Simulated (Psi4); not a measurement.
**HSE06/def2-TZVP run of S2O (Disulfur monoxide)**

Aim: the vertical ionisation energy of S2O (Disulfur monoxide) at HSE06/def2-TZVP, from 2 runs. 

The calculation is run with Psi4 1.11.

**Experimental background.**

From NIST CCCBDB, for the gas: dipole moment 1.47 D.

How close the calculation comes is told below.

**1. The molecule**

S2O: 3 atoms, total charge 0, spin state singlet. As SMILES, `O=S=S`. The shape is that of a PBE0-D4/def2-TZVP optimisation.

Bond lengths: O1–S2 1.453 Å, S2–S3 1.880 Å. Angles: O1–S2–S3 117.8°.

**2. Energy and forces at HSE06/def2-TZVP**

Contents of os2.xyz:

```xyz
3
OS2
O      0.451630     1.204020     0.493170
S      0.529120    -0.205510     0.148940
S     -0.980740    -0.998510    -0.642110
```

Contents of os2.py:

```python
import psi4

psi4.set_memory(1600000000)
psi4.set_num_threads(1)
psi4.set_output_file('psi4.out', False)

with open('os2.xyz') as f:
    atoms = ''.join(f.readlines()[2:])
molecule = psi4.geometry('0 1\n' + atoms + 'symmetry c1')

psi4.set_options(dict(puream=True, e_convergence=1e-09, d_convergence=1e-08, scf_type='pk', dft_radial_points=99, dft_spherical_points=590))

result, w = psi4.gradient("hse06/def2-TZVP", molecule=molecule, return_wfn=True)
psi4.oeprop(w, "LOWDIN_CHARGES", "MULLIKEN_CHARGES", "DIPOLE", title="HSE06")
print('gradient / Eh bohr^-1')
print(result.np.round(6))
print(f'energy = {w.energy():.10f} Eh')
```

Command:

```sh
$ python os2.py
```

psi4.out:

```text
[...]
  Running in c1 symmetry.
[...]
  Nuclear repulsion =  142.341724241183556
[...]
  Multiplicity = 1
[...]
  Nalpha       = 20
  Nbeta        = 20
[...]
    Number of basis functions: 105
[...]
   @RKS iter   1:  -871.16443323496560    1.30073e-01   6.92111e-03 ADIIS/DIIS
[...]
   @RKS iter  12:  -871.33131209133523   -5.44560e-11   3.65665e-09 DIIS
[...]
    Orbital Energies [Eh]
    ---------------------
    Doubly Occupied:
       1A    -89.166701     2A    -89.048214     3A    -19.238311
       4A     -8.123399     5A     -8.020462     6A     -6.058130
       7A     -6.056864     8A     -6.052464     9A     -5.954155
      10A     -5.953584    11A     -5.947337    12A     -1.105631
      13A     -0.829804    14A     -0.609778    15A     -0.466562
      16A     -0.458466    17A     -0.458386    18A     -0.316168
      19A     -0.310886    20A     -0.283829
[...]
  @RKS Final Energy:  -871.33131209133523
   => Energetics <=
    Nuclear Repulsion Energy =            142.3417242411835559
    One-Electron Energy =               -1485.8083999169334675
    Two-Electron Energy =                 517.8530033356645390
    DFT Exchange-Correlation Energy =     -45.7176397512498269
    Empirical Dispersion Energy =           0.0000000000000000
    VV10 Nonlocal Energy =                  0.0000000000000000
    Total Energy =                       -871.3313120913352350
[...]
  -Total Gradient:
     Atom            X                  Y                   Z
    ------   -----------------  -----------------  -----------------
       1       -0.000149203269    -0.001043295680    -0.000000000000
       2       -0.000575792694     0.000587838731     0.000000000000
       3        0.000704673165     0.000431463217     0.000000000000
[...]
 Multipole Moments:
 ------------------------------------------------------------------------------------
     Multipole            Electronic (a.u.)      Nuclear  (a.u.)        Total (a.u.)
 ------------------------------------------------------------------------------------
 L = 1.  Multiply by 2.5417464519 to convert [e a0] to [Debye]
 Dipole X            :          0.1225091           -0.0060304            0.1164788
 Dipole Y            :         -0.5638365           -0.0124971           -0.5763335
 Dipole Z            :         -0.0000000            0.0000000           -0.0000000
 Magnitude           :                                                    0.5879861
[...]
  Mulliken Charges: (a.u.)
   Center  Symbol    Alpha    Beta     Spin     Total
       1     O     4.16882  4.16882  0.00000 -0.33764
       2     S     7.77194  7.77194  0.00000  0.45612
       3     S     8.05924  8.05924  0.00000 -0.11848
   Total alpha = 20.00000, Total beta = 20.00000, Total charge = -0.00000
  Lowdin Charges: (a.u.)
   Center  Symbol    Alpha    Beta     Spin     Total
       1     O     4.14734  4.14734  0.00000 -0.29468
       2     S     7.83953  7.83953  0.00000  0.32093
       3     S     8.01313  8.01313  0.00000 -0.02625
[...]
```

On the terminal:

```text
gradient / Eh bohr^-1
[[-0.000149 -0.001043 -0.      ]
 [-0.000576  0.000588  0.      ]
 [ 0.000705  0.000431  0.      ]]
energy = -871.3313120913 Eh
```

Wall time 50 s (1 thread of Intel Xeon Platinum 8259CL at 2.50GHz (Skylake/Cascade Lake), shared host); peak memory 0.76 GiB.

**3. The doublet cation, same level**

Contents of job.json:

```json
{
  "schema_name": "qcschema_input",
  "schema_version": 1,
  "molecule": {
    "schema_name": "qcschema_molecule",
    "schema_version": 2,
    "symbols": ["O", "S", "S"],
    "geometry": [0.85345701, 2.27526805, 0.93195623, 0.99989189, -0.38835762, 0.28145581, -1.85333, -1.88691043, -1.21341204],
    "molecular_charge": 1,
    "molecular_multiplicity": 2,
    "fix_symmetry": "c1"
  },
  "driver": "gradient",
  "model": {
    "method": "hse06",
    "basis": "def2-TZVP"
  },
  "keywords": {
    "reference": "uks",
    "puream": true,
    "e_convergence": 1e-09,
    "d_convergence": 1e-08,
    "scf_type": "pk",
    "dft_radial_points": 99,
    "dft_spherical_points": 590,
    "maxiter": 100,
    "scf_properties": ["MAYER_INDICES", "WIBERG_LOWDIN_INDICES", "DIPOLE"]
  }
}
```

Command:

```sh
$ psi4 --qcschema job.json -n 1 --memory 1600MB
```

stdout:

```text
[...]
  Running in c1 symmetry.
[...]
  Nuclear repulsion =  142.341724245657048
[...]
  Multiplicity = 2
[...]
  Nalpha       = 20
  Nbeta        = 19
[...]
    Number of basis functions: 105
[...]
   @UKS iter   1:  -870.77452095874935    5.19985e-01   6.55452e-03 ADIIS/DIIS
[...]
   @UKS iter  19:  -870.94496406792473    6.55973e-11   5.55199e-09 DIIS
[...]
   @S^2 Observed:                7.671421685E-01
[...]
    Orbital Energies [Eh]
    ---------------------
    Alpha Occupied:
       1A    -89.445888     2A    -89.384429     3A    -19.518178
       4A     -8.403561     5A     -8.352353     6A     -6.337683
       7A     -6.336822     8A     -6.332933     9A     -6.292974
      10A     -6.282038    11A     -6.280638    12A     -1.374242
      13A     -1.134645    14A     -0.895945    15A     -0.743977
      16A     -0.727916    17A     -0.717350    18A     -0.611757
      19A     -0.594622    20A     -0.576686
    Alpha Virtual:
      21A     -0.421364    22A     -0.278361    23A     -0.248799
      24A     -0.088227    25A     -0.067738    26A     -0.050608
[...]
  @UKS Final Energy:  -870.94496406792473
   => Energetics <=
    Nuclear Repulsion Energy =            142.3417242456570477
    One-Electron Energy =               -1474.2073417819919996
    Two-Electron Energy =                 506.3710520875251859
    DFT Exchange-Correlation Energy =     -45.4503986191150986
    Empirical Dispersion Energy =           0.0000000000000000
    VV10 Nonlocal Energy =                  0.0000000000000000
    Total Energy =                       -870.9449640679247295
[...]
 Multipole Moments:
 ------------------------------------------------------------------------------------
     Multipole            Electronic (a.u.)      Nuclear  (a.u.)        Total (a.u.)
 ------------------------------------------------------------------------------------
 L = 1.  Multiply by 2.5417464519 to convert [e a0] to [Debye]
 Dipole X            :         -0.3792443           -0.0060304           -0.3852747
 Dipole Y            :         -0.9464045           -0.0124971           -0.9589016
 Dipole Z            :         -0.0000000            0.0000000           -0.0000000
 Magnitude           :                                                    1.0334064
[...]
  -Total Gradient:
     Atom            X                  Y                   Z
    ------   -----------------  -----------------  -----------------
       1       -0.000942462572     0.023383450317     0.000000000000
       2       -0.027525437847    -0.038645719914     0.000000000000
       3        0.028452402054     0.015236382774     0.000000000000
[...]
```

The result, in JSON:

```text
{
 "driver": "gradient",
 "model": {
  "method": "hse06",
  "basis": "def2-TZVP"
 },
 "success": true,
 "return_result": [-0.0009424625724792496, 0.023383450316752707, 6.671672907628452e-15, -0.027525437847358197, -0.038645719913707355, 1.950592192870549e-13, 0.02845240205382349, 0.015236382774162102, 1.6368634298036763e-13],
 "properties": {
  "calcinfo_nbasis": 105,
  "calcinfo_nmo": 105,
  "calcinfo_nalpha": 20,
  "calcinfo_nbeta": 19,
  "calcinfo_natom": 3,
  "nuclear_repulsion_energy": 142.34172424565705,
  "return_energy": -870.9449640679247,
  "return_gradient": [-0.0009424625724792496, 0.023383450316752707, 6.671672907628452e-15, -0.027525437847358197, -0.038645719913707355, 1.950592192870549e-13, 0.02845240205382349, 0.015236382774162102, 1.6368634298036763e-13],
  "scf_one_electron_energy": -1474.207341781992,
  "scf_two_electron_energy": 506.3710520875252,
  "scf_xc_energy": -45.4503986191151,
  "scf_dipole_moment": [-0.3852746847651036, -0.9589016110229545, -9.990842889995733e-14],
  "scf_total_energy": -870.9449640679247,
  "scf_total_gradient": [-0.0009424625724792496, 0.023383450316752707, 6.671672907628452e-15, -0.027525437847358197, -0.038645719913707355, 1.950592192870549e-13, 0.02845240205382349, 0.015236382774162102, 1.6368634298036763e-13],
  "scf_iterations": 19
 }
}
```

It took 78 s on 1 thread of Intel Xeon Platinum 8259CL at 2.50GHz (Skylake/Cascade Lake), shared host; peak memory 0.77 GiB.

**4. Results**

At HSE06/def2-TZVP:

| quantity | value |
| --- | --- |
| singlet S2O: total energy | -871.33131 Eh |
| singlet S2O: dipole moment | 1.49 D |
| singlet S2O: HOMO energy | -7.72 eV |
| singlet S2O: LUMO energy | -4.30 eV |
| singlet S2O: HOMO–LUMO gap | 3.42 eV |
| singlet S2O: largest force on an atom | 0.054 eV/Å |
| doublet cation: total energy | -870.94496 Eh |
| doublet cation: HOMO energy (highest over α and β) | -15.57 eV |
| doublet cation: LUMO energy (lowest over α and β) | -13.25 eV |
| doublet cation: ⟨S²⟩ | 0.767 |
| doublet cation: largest force on an atom | 2.440 eV/Å |
| vertical ionisation energy (to the doublet cation) | 10.513 eV |

The vertical ionisation energy comes to 10.51 eV (1014 kJ/mol). The negative HOMO energy of the first species, 7.72 eV, lies 2.79 eV below that difference. Mulliken charges (singlet S2O) run from -0.34 on O1 to +0.46 on S2. At HSE06/def2-TZVP: The measured dipole moment is 1.47 D (NIST CCCBDB); the computed value is 0.02 D (1.7 %) too high.
